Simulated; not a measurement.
Si₂Mo (MoSi2 or CaC2 type, space group No. 139) is relaxed with r²SCAN in a plane-wave PAW code. What lattice parameters of the conventional cell result?

a = 3.202 Å, c = 7.819 Å.

Give the free coordinates with the occupied sites.

In one choice of origin and axes:

```csv
atom,site,symmetry,x,y,z
Mo,2a,4/mmm,0.0000,0.0000,0.0000
Si,4e,4mm,0.0000,0.0000,0.3353
```

Is it a metal or does it have a gap at this level?

No gap at this level.

Measured, for comparison: a (Å) 3.205 [temperature not stated; as given in Orest Pavlosiuk, Przemysław Wojciech Swatek, Jian-Ping Wang et al., Physical review. B. (2022), arXiv:2202.05362] against 3.202; c (Å) 7.845 [temperature not stated; as given in Orest Pavlosiuk, Przemysław Wojciech Swatek, Jian-Ping Wang et al., Physical review. B. (2022), arXiv:2202.05362] against 7.819. The calculation is for a static lattice.

Space group I4/mmm (MoSi2 or CaC2 type). Symmetry was held in the r²SCAN relaxation. The run is not spin-polarised. Spin–orbit coupling is left out wherever it is not named.

Potentials: the later of the program's two PAW sets.
